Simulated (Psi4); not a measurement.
**C3H5N (propanenitrile): a chain of runs**

Aim: a geometry optimisation (singlet C3H5N, B97-3c/def2-mTZVP), then the energy (doublet C3H5N+, UB97-3c/def2-mTZVP), then a structure relaxation (doublet C3H5N+, UB97-3c/def2-mTZVP), then a single-point energy (singlet C3H5N, B97-3c/def2-mTZVP) of C3H5N. 

Program for the calculation: Psi4 1.11.

**What was measured.**

From NIST CCCBDB, for the gas: dipole moment 4.02 D.

How close the calculation comes is told below.

## (1) The molecule

C3H5N: 9 atoms, total charge 0, spin state singlet. SMILES: `CCC#N`. Geometry: relaxed at PBE0-D4/def2-TZVP. The run starts from this shape.

Bond lengths: C1–C2 1.526 Å, C2–C3 1.455 Å, C3–N4 1.150 Å, C1–H5 1.091 Å, C1–H6 1.091 Å, C1–H7 1.091 Å, C2–H8 1.094 Å, C2–H9 1.094 Å. Some angles: C1–C2–C3 112.4°, C2–C3–N4 179.0°, C1–C2–H8 110.8°, C1–C2–H9 110.8°, C3–C2–H8 108.0°, C3–C2–H9 108.0°, C2–C1–H5 110.9°, C2–C1–H6 109.9°, C2–C1–H7 110.9°, H8–C2–H9 106.7°.

## (2) A structure relaxation at B97-3c/def2-mTZVP (density fitting) (run 1)

File input.inp:

```
memory 1.6 GB

molecule system {
  0 1
  C     -0.76823036     1.56461764    -0.82802130
  C     -0.22134362    -0.60172659     0.99443058
  C      1.85334890    -2.19119413     0.14199402
  N      3.49682481    -3.42554434    -0.56122976
  H     -1.28100755     0.84807129    -2.69097000
  H     -2.33163858     2.70255402    -0.11381820
  H      0.88076355     2.78224377    -1.04052100
  H     -1.88825214    -1.80100348     1.22839757
  H      0.25949719     0.12194403     2.86971920
  units bohr
}


E, wfn = optimize('b97-3c', return_wfn=True)
```

The run is started by

```console
$ psi4 -i input.inp -o input.out -n 1
```

input.out:

```text
[...]
  Running in c1 symmetry.
[...]
  Nuclear repulsion =  103.356379188671085
[...]
  Multiplicity = 1
[...]
  Nalpha       = 15
  Nbeta        = 15
[...]
    Number of basis functions: 91
[...]
   @DF-RKS iter   1:  -171.48078440092169   -2.23176e-01   1.10389e-02 DIIS/ADIIS
[...]
   @DF-RKS iter   7:  -171.97737882731062   -4.00746e-12   6.81023e-09 DIIS
[...]
    Orbital Energies [Eh]
    ---------------------
    Doubly Occupied:
       1A    -13.981622     2A     -9.946879     3A     -9.927417
       4A     -9.911632     5A     -0.832272     6A     -0.745869
       7A     -0.619541     8A     -0.476506     9A     -0.444196
      10A     -0.393070    11A     -0.360351    12A     -0.351319
      13A     -0.309291    14A     -0.292165    15A     -0.290432
[...]
  @DF-RKS Final Energy:  -171.97737882731062
   => Energetics <=
    Nuclear Repulsion Energy =            103.2746257586499183
    One-Electron Energy =                -434.9766040864805632
    Two-Electron Energy =                 184.6057246506778142
    DFT Exchange-Correlation Energy =     -24.8435260304500005
    Empirical Dispersion Energy =          -0.0375991197077718
    VV10 Nonlocal Energy =                  0.0000000000000000
    Total Energy =                       -171.9773788273106163
[...]
 Multipole Moments:
 ------------------------------------------------------------------------------------
     Multipole            Electronic (a.u.)      Nuclear  (a.u.)        Total (a.u.)
 ------------------------------------------------------------------------------------
 L = 1.  Multiply by 2.5417464519 to convert [e a0] to [Debye]
 Dipole X            :          3.4605858           -4.6555645           -1.1949787
 Dipole Y            :         -3.9782600            4.9444435            0.9661835
 Dipole Z            :          0.1326568            0.2989788            0.4316356
 Magnitude           :                                                    1.5961810
[...]
  -Total Gradient:
     Atom            X                  Y                   Z
    ------   -----------------  -----------------  -----------------
       1        0.000052002985    -0.000149591256     0.000106929173
       2       -0.000240877432     0.000251678976     0.000025506930
       3        0.000072625262    -0.000017715619    -0.000087208818
       4        0.000050107353    -0.000056806282     0.000009160801
       5       -0.000001114116     0.000020736502     0.000003340373
       6        0.000014881769     0.000011252579    -0.000032158924
       7       -0.000017549361     0.000005150843    -0.000009892136
       8        0.000051955109    -0.000012011988    -0.000002158343
       9        0.000019088106    -0.000042287086    -0.000027336757
[...]
    Final optimized geometry and variables:
    Molecular point group: c1
    Full point group: C1
    Geometry (in Bohr), charge = 0, multiplicity = 1:
    C           -1.769556915719     2.623835047928    -0.758717029353
    C           -1.216880668915     0.452861828904     1.061797064664
    C            0.851143630767    -1.135998611954     0.217051557262
    N            2.504714647260    -2.379892963171    -0.488995607559
    H           -2.284338122398     1.915871613629    -2.616107593607
    H           -3.328549681302     3.754390289146    -0.042704814564
    H           -0.131264104694     3.843214229245    -0.971370669441
    H           -2.884718843481    -0.733507068711     1.299350991742
    H           -0.747932578995     1.179535599091     2.931990570971
    Psi4 run time: 0:00:36.56
[...]
```

Standard output:

```text
Optimizer: Optimization complete!
```

It took 39 s on 1 thread of Intel Xeon Platinum 8259CL at 2.50GHz (Skylake/Cascade Lake), shared host; peak memory 0.72 GiB.

Steps, from the record of the run:

| step | energy from the first frame kept (eV) | largest force (eV/Å) |
| --- | --- | --- |
| 0 | 0.0000 | 0.9834 |
| 1 | -0.0048 | 0.1173 |
| 2 | -0.0049 | 0.0180 |

After the run. Bond lengths: C1–C2 1.528 Å, C2–C3 1.451 Å, C3–N4 1.157 Å, C1–H5 1.087 Å, C1–H6 1.087 Å, C1–H7 1.087 Å, C2–H8 1.090 Å, C2–H9 1.090 Å. Some angles: C1–C2–C3 112.7°, C2–C3–N4 178.9°, C1–C2–H8 110.5°, C1–C2–H9 110.5°, C3–C2–H8 108.2°, C3–C2–H9 108.2°, C2–C1–H5 111.0°, C2–C1–H6 109.8°, C2–C1–H7 111.0°, H8–C2–H9 106.4°.

## (3) The doublet cation: a single-point energy at UB97-3c/def2-mTZVP (density fitting) (run 2)

File job.dat:

```
memory 1600 MB

molecule {
  1 2
  C     -0.408245     0.830691    -0.439022
  C     -0.115781    -0.318138     0.524352
  C      0.978570    -1.158927     0.077332
  N      1.853602    -1.817168    -0.296292
  H     -0.680655     0.456053    -1.421911
  H     -1.233228     1.428955    -0.060125
  H      0.458702     1.475959    -0.551554
  H     -0.998363    -0.945938     0.650060
  H      0.132375     0.066401     1.514016
}

set reference uks

E = energy('b97-3c')
```

The run is started by

```console
$ psi4 job.dat job.out -n 1
```

job.out:

```text
[...]
  Running in c1 symmetry.
[...]
  Nuclear repulsion =  103.274633048009846
[...]
  Multiplicity = 2
[...]
  Nalpha       = 15
  Nbeta        = 14
[...]
    Number of basis functions: 91
[...]
   @DF-UKS iter   1:  -171.21249258148711    4.18168e-02   9.27227e-03 DIIS/ADIIS
[...]
   @DF-UKS iter  13:  -171.55610978772137   -8.59086e-09   5.74580e-07 DIIS
[...]
   @S^2 Observed:                7.528224353E-01
[...]
    Orbital Energies [Eh]
    ---------------------
    Alpha Occupied:
       1A    -14.294760     2A    -10.233492     3A    -10.208427
       4A    -10.138084     5A     -1.149067     6A     -1.003789
       7A     -0.859256     8A     -0.736630     9A     -0.703771
      10A     -0.638052    11A     -0.609904    12A     -0.596338
      13A     -0.576436    14A     -0.575705    15A     -0.568810
    Alpha Virtual:
      16A     -0.287139    17A     -0.271560    18A     -0.186397
      19A     -0.127114    20A     -0.123557    21A     -0.118220
      22A     -0.092230    23A     -0.075592    24A     -0.061249
      25A     -0.050937    26A     -0.007815    27A      0.012169
[...]
  @DF-UKS Final Energy:  -171.55610978772137
   => Energetics <=
    Nuclear Repulsion Energy =            103.2746330480098464
    One-Electron Energy =                -427.0648775810723805
    Two-Electron Energy =                 176.7753481608237962
    DFT Exchange-Correlation Energy =     -24.5036142912794297
    Empirical Dispersion Energy =          -0.0375991242031710
    VV10 Nonlocal Energy =                  0.0000000000000000
    Total Energy =                       -171.5561097877213683
  UHF NO Occupations:
  HONO-2 :   13  A 1.9997089
  HONO-1 :   14  A 1.9992698
[...]
 Multipole Moments:
 ------------------------------------------------------------------------------------
     Multipole            Electronic (a.u.)      Nuclear  (a.u.)        Total (a.u.)
 ------------------------------------------------------------------------------------
 L = 1.  Multiply by 2.5417464519 to convert [e a0] to [Debye]
 Dipole X            :          3.5583132           -4.6555642           -1.0972509
 Dipole Y            :         -4.1368794            4.9444434            0.8075641
 Dipole Z            :          0.1905052            0.2989785            0.4894837
 Magnitude           :                                                    1.4476580
[...]
```

Run time: 21 s. Hardware: 1 thread of Intel Xeon Platinum 8259CL at 2.50GHz (Skylake/Cascade Lake), shared host; peak memory 0.68 GiB.

## (4) The doublet cation: a structure relaxation at UB97-3c/def2-mTZVP (density fitting) (run 3)

File job.py:

```python
import psi4

psi4.set_memory('1600 MB')
psi4.set_num_threads(1)
psi4.set_output_file('c3h5n.out', False)

mol = psi4.geometry("""
1 2
C
C 1 1.527558
C 2 1.45064 1 112.70533
N 3 1.15696 1 144.31785 2 -179.98882
H 1 1.086569 2 111.04981 3 60.18213
H 1 1.087235 5 108.34475 2 -120.70866
H 1 1.086569 5 108.12584 6 -117.22233
H 2 1.090361 3 108.20665 1 122.5397
H 2 1.090361 8 106.41763 3 -116.08911
symmetry c1
""")

psi4.set_options({
    'reference': 'uks',
})

E, wfn = psi4.optimize("b97-3c", return_wfn=True)
print('E =', round(E, 9))
print(mol.to_string(dtype='xyz', units='Angstrom'))
for k, v in sorted(psi4.core.scalar_variables().items()):
    print(f'{k:45s} {v:18.10f}')
```

The run is started by

```console
$ python job.py
```

c3h5n.out:

```text
[...]
  Running in c1 symmetry.
[...]
  Nuclear repulsion =  103.274634977385048
[...]
  Multiplicity = 2
[...]
  Nalpha       = 15
  Nbeta        = 14
[...]
    Number of basis functions: 91
[...]
   @DF-UKS iter   1:  -171.21249298279048    4.18164e-02   9.27226e-03 ADIIS/DIIS
[...]
   @DF-UKS iter   9:  -171.56489044502243   -4.54747e-13   2.94097e-09 DIIS
[...]
   @S^2 Observed:                7.540609166E-01
[...]
  @DF-UKS Final Energy:  -171.56489044502243
   => Energetics <=
    Nuclear Repulsion Energy =            102.8808159464581706
    One-Electron Energy =                -426.3561320753759105
    Two-Electron Energy =                 176.4210396210851570
    DFT Exchange-Correlation Energy =     -24.4738409737821812
    Empirical Dispersion Energy =          -0.0367729634076783
    VV10 Nonlocal Energy =                  0.0000000000000000
    Total Energy =                       -171.5648904450224279
  UHF NO Occupations:
  HONO-2 :   13  A 1.9995062
  HONO-1 :   14  A 1.9988644
[...]
 Multipole Moments:
 ------------------------------------------------------------------------------------
     Multipole            Electronic (a.u.)      Nuclear  (a.u.)        Total (a.u.)
 ------------------------------------------------------------------------------------
 L = 1.  Multiply by 2.5417464519 to convert [e a0] to [Debye]
 Dipole X            :         -0.0024508            0.0071698            0.0047190
 Dipole Y            :         -3.4765774            4.8745532            1.3979758
 Dipole Z            :          4.2216958           -4.9322870           -0.7105912
 Magnitude           :                                                    1.5682150
[...]
  -Total Gradient:
     Atom            X                  Y                   Z
    ------   -----------------  -----------------  -----------------
       1       -0.000034135742     0.000029326730    -0.000001449932
       2       -0.000129028630    -0.000034799439    -0.000047740072
       3        0.000234278703     0.000040689828     0.000064581183
       4       -0.000112929482    -0.000064107936    -0.000016985112
       5        0.000017826991    -0.000004263778     0.000016510530
       6        0.000026627588    -0.000011535031    -0.000017490398
       7        0.000001022629     0.000010396122    -0.000017931999
       8       -0.000004696959     0.000013093001     0.000002867894
       9       -0.000000073740    -0.000030001187     0.000014826283
[...]
    Final optimized geometry and variables:
    Molecular point group: c1
    Full point group: C1
    Geometry (in Angstrom), charge = 1, multiplicity = 2:
    C
    C             1    1.489278
    C             2    1.407227      1  120.849765
    N             3    1.187642      1  150.855857      2  179.436684
    H             1    1.101566      2  112.132542      3   57.061680
    H             1    1.083038      5  109.702342      2 -123.548647
    H             1    1.101565      5  102.047630      6 -116.261960
    H             2    1.122706      3  106.612856      1  130.516318
    H             2    1.122748      8   93.553700      3 -108.490500
[...]
```

On the terminal:

```text
Optimizer: Optimization complete!
E = -171.564890445
9
1 2 C3H5N
C                     0.001438587466     0.804972583222    -1.578411524402
C                     0.001438587466     0.804972583222    -0.089133299406
C                     0.001438587466    -0.403152497396     0.632476758358
N                    -0.004247909336    -1.408083380098     1.265387347358
H                    -0.854935877378     0.250146288281    -1.993426914696
H                     0.001411212777     1.817493612087    -1.962822975777
H                     0.857794525054     0.250250269244    -1.993602196870
H                    -0.816439806990     1.438950543414     0.346316749887
H                     0.819804843245     1.438489408676     0.346178440704

B973C DISPERSION CORRECTION ENERGY                 -0.0124368728
CURRENT ENERGY                                   -171.5648904450
CURRENT REFERENCE ENERGY                         -171.5648904450
DD SOLVATION ENERGY                                 0.0000000000
DFT FUNCTIONAL TOTAL ENERGY                      -171.5281174816
DFT TOTAL ENERGY                                 -171.5648904450
DFT VV10 ENERGY                                     0.0000000000
DFT XC ENERGY                                     -24.4738409738
DISPERSION CORRECTION ENERGY                       -0.0124368728
GRID ELECTRONS ALPHA                               15.0000114654
GRID ELECTRONS BETA                                14.0000074918
GRID ELECTRONS TOTAL                               29.0000189572
NUCLEAR REPULSION ENERGY                          102.8808159465
ONE-ELECTRON ENERGY                              -426.3561320754
OPTIMIZATION ITERATIONS                            16.0000000000
PCM POLARIZATION ENERGY                             0.0000000000
PE ENERGY                                           0.0000000000
SCF ITERATION ENERGY                             -171.5648904450
SCF ITERATIONS                                      9.0000000000
SCF TOTAL ENERGY                                 -171.5648904450
TWO-ELECTRON ENERGY                               176.4210396211
XC GRID RADIAL POINTS                              75.0000000000
XC GRID SPHERICAL POINTS                          302.0000000000
XC GRID TOTAL POINTS                           193822.0000000000
```

Run time: 5.2 min. Hardware: 1 thread of Intel Xeon Platinum 8259CL at 2.50GHz (Skylake/Cascade Lake), shared host; peak memory 0.73 GiB.

Step by step:

| step | energy from the first frame kept (eV) | largest force (eV/Å) |
| --- | --- | --- |
| 0 | 0.0000 | 4.8123 |
| 1 | -0.1972 | 1.2765 |
| 2 | -0.2340 | 0.4119 |
| 3 | -0.2378 | 0.2232 |
| 4 | -0.2387 | 0.0504 |
| 5 | -0.2388 | 0.1006 |
| 6 | -0.2389 | 0.0251 |
| 7 | -0.2378 | 0.2215 |
| 8 | -0.2386 | 0.0914 |
| 9 | -0.2387 | 0.1060 |
| 10 | -0.2388 | 0.0361 |
| 11 | -0.2388 | 0.0463 |
| 12 | -0.2389 | 0.0235 |
| 13 | -0.2389 | 0.0187 |
| 14 | -0.2389 | 0.0153 |
| 15 | -0.2389 | 0.0127 |

After the run. Bond lengths: C1–C2 1.489 Å, C2–C3 1.407 Å, C3–N4 1.188 Å, C1–H5 1.102 Å, C1–H6 1.083 Å, C1–H7 1.102 Å, C2–H8 1.123 Å, C2–H9 1.123 Å. Some angles: C1–C2–C3 120.8°, C2–C3–N4 178.6°, C1–C2–H8 112.8°, C1–C2–H9 112.8°, C3–C2–H8 106.6°, C3–C2–H9 106.6°, C2–C1–H5 112.1°, C2–C1–H6 110.8°, C2–C1–H7 112.1°, H8–C2–H9 93.6°.

## (5) A single-point energy at B97-3c/def2-mTZVP (density fitting) (run 4)

File job.py:

```python
import psi4

psi4.set_memory(1600000000)
psi4.set_num_threads(1)
psi4.core.set_output_file('psi4.out', False)

m = psi4.geometry("""
0 1
C     -0.366899     0.882573    -0.550950
C     -0.081763    -0.237467     0.388283
C      0.947577    -1.159047     0.121011
N      1.806366    -1.953493    -0.083519
H     -0.591554     0.524263    -1.568098
H     -1.187409     1.489198    -0.187989
H      0.517261     1.517280    -0.720814
H     -0.995595    -0.840250     0.637349
H      0.064123     0.108225     1.446478
""")

E, wfn = psi4.energy('b97-3c', return_wfn=True)
print(f'total energy {E:.8f} hartree = {E * 27.211386:.5f} eV')
for k, v in sorted(psi4.core.scalar_variables().items()):
    print(f'{k:45s} {v:18.10f}')
```

The run is started by

```console
$ python job.py
```

psi4.out:

```text
[...]
  Running in c1 symmetry.
[...]
  Nuclear repulsion =  102.880817163137294
[...]
  Multiplicity = 1
[...]
  Nalpha       = 15
  Nbeta        = 15
[...]
    Number of basis functions: 91
[...]
   @DF-RKS iter   1:  -171.46440487851754   -1.94849e-01   1.10424e-02 DIIS/ADIIS
[...]
   @DF-RKS iter  10:  -171.96748699283691   -3.24206e-09   4.70995e-07 DIIS
[...]
    Orbital Energies [Eh]
    ---------------------
    Doubly Occupied:
       1A    -13.988444     2A     -9.948939     3A     -9.933806
       4A     -9.915273     5A     -0.823873     6A     -0.751106
       7A     -0.628820     8A     -0.486091     9A     -0.430083
      10A     -0.408553    11A     -0.369200    12A     -0.339715
      13A     -0.311774    14A     -0.288187    15A     -0.276301
[...]
  @DF-RKS Final Energy:  -171.96748699283691
   => Energetics <=
    Nuclear Repulsion Energy =            102.8808171631372943
    One-Electron Energy =                -434.1574093593729913
    Two-Electron Energy =                 184.1577658074880333
    DFT Exchange-Correlation Energy =     -24.8118876389967369
    Empirical Dispersion Energy =          -0.0367729650925227
    VV10 Nonlocal Energy =                  0.0000000000000000
    Total Energy =                       -171.9674869928369105
[...]
 Multipole Moments:
 ------------------------------------------------------------------------------------
     Multipole            Electronic (a.u.)      Nuclear  (a.u.)        Total (a.u.)
 ------------------------------------------------------------------------------------
 L = 1.  Multiply by 2.5417464519 to convert [e a0] to [Debye]
 Dipole X            :          3.3543653           -4.5354355           -1.1810702
 Dipole Y            :         -4.1437589            5.2422857            1.0985268
 Dipole Z            :          0.4575920           -0.1924613            0.2651307
 Magnitude           :                                                    1.6346199
[...]
```

On the terminal:

```text
total energy -171.96748699 hartree = -4679.47367 eV
B973C DISPERSION CORRECTION ENERGY                 -0.0124368734
CURRENT ENERGY                                   -171.9674869928
CURRENT REFERENCE ENERGY                         -171.9674869928
DD SOLVATION ENERGY                                 0.0000000000
DFT FUNCTIONAL TOTAL ENERGY                      -171.9307140277
DFT TOTAL ENERGY                                 -171.9674869928
DFT VV10 ENERGY                                     0.0000000000
DFT XC ENERGY                                     -24.8118876390
DISPERSION CORRECTION ENERGY                       -0.0367729651
GRID ELECTRONS ALPHA                               15.0000136301
GRID ELECTRONS BETA                                15.0000136301
GRID ELECTRONS TOTAL                               30.0000272603
NUCLEAR REPULSION ENERGY                          102.8808171631
ONE-ELECTRON ENERGY                              -434.1574093594
PCM POLARIZATION ENERGY                             0.0000000000
PE ENERGY                                           0.0000000000
SCF ITERATION ENERGY                             -171.9674869928
SCF ITERATIONS                                     10.0000000000
SCF TOTAL ENERGY                                 -171.9674869928
TWO-ELECTRON ENERGY                               184.1577658075
XC GRID RADIAL POINTS                              75.0000000000
XC GRID SPHERICAL POINTS                          302.0000000000
XC GRID TOTAL POINTS                           193822.0000000000
```

Run time: 14 s. Hardware: 1 thread of Intel Xeon Platinum 8259CL at 2.50GHz (Skylake/Cascade Lake), shared host; peak memory 0.68 GiB.

## (6) Results

```
                                                               quantity          value
                      run 1, B97-3c/def2-mTZVP: total energy at the end  -171.97738 Eh
                                run 1, B97-3c/def2-mTZVP: dipole moment         4.06 D
                                  run 1, B97-3c/def2-mTZVP: HOMO energy       -7.90 eV
                                  run 1, B97-3c/def2-mTZVP: LUMO energy       -0.30 eV
                                run 1, B97-3c/def2-mTZVP: HOMO–LUMO gap        7.60 eV
                                    doublet cation, run 2: total energy  -171.55611 Eh
              doublet cation, run 2: HOMO energy (highest over α and β)      -15.19 eV
               doublet cation, run 2: LUMO energy (lowest over α and β)      -14.86 eV
                                            doublet cation, run 2: ⟨S²⟩          0.753
                         doublet cation, run 3: total energy at the end  -171.56489 Eh
              doublet cation, run 3: HOMO energy (highest over α and β)      -14.99 eV
               doublet cation, run 3: LUMO energy (lowest over α and β)      -14.29 eV
                                            doublet cation, run 3: ⟨S²⟩          0.754
                                 run 4, B97-3c/def2-mTZVP: total energy  -171.96749 Eh
                                run 4, B97-3c/def2-mTZVP: dipole moment         4.15 D
                                  run 4, B97-3c/def2-mTZVP: HOMO energy       -7.52 eV
                                  run 4, B97-3c/def2-mTZVP: LUMO energy       -0.63 eV
                                run 4, B97-3c/def2-mTZVP: HOMO–LUMO gap        6.89 eV
adiabatic ionisation energy (to the doublet cation, no zero-point term)      11.224 eV
```

What this shows: The adiabatic ionisation energy (to the doublet cation, no zero-point term) is 11.22 eV (259 kcal/mol). The optimisation (run 1, B97-3c/def2-mTZVP) took 3 steps and changed the energy by -0.005 eV. At B97-3c/def2-mTZVP: Experiment gives 4.02 D for the dipole moment (NIST CCCBDB), so the computed value is 0.04 D (0.9 %) too high. The optimisation (doublet cation, run 3) took 16 steps and changed the energy by -0.239 eV.
